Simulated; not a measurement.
HfC (rock salt, space group No. 225), DFT-PBEsol with PAW potentials, all energies at zero smearing, with the estimated change up to a 700 eV cutoff added, with one set of potentials and settings (totals compare only within such a set). Cell of 2 atoms (1 Hf, 1 C): -15847.485 eV.

```
element                reference phase  E (eV/atom)
-------  -----------------------------  -----------
Hf       P6_3/mmc, 2 atoms in the cell  -15598.8041
C        P6_3/mmc, 4 atoms in the cell    -246.6953
```

Formation energy per atom, worked out: (-15847.485 − 1×(-15598.8041) − 1×(-246.6953))/2 = -0.993 eV/atom (-96 kJ per mol of atoms), at 0 K, without zero-point energy or fitted corrections.

Measured, for comparison: ΔH_f (eV/atom) -1.17 [room temperature; 298 K; as given in Amanda Wang, Ryan Kingsbury, Matthew McDermott et al., Scientific Reports (2021), doi:10.1038/s41598-021-94550-5] against -0.99. The calculation is for a static lattice.

Space group Fm-3m (rock salt). The cell was relaxed with PBEsol under the symmetry of its start. The run is not spin-polarised. The references are the lowest solids computed at this level, not always the standard phases. Spin–orbit coupling is left out wherever it is not named.

Potentials: the earlier of the program's two PAW sets. The files were generated under PBE; for other functionals the program regenerates the frozen cores, and for LDA and PBEsol the local potential too.
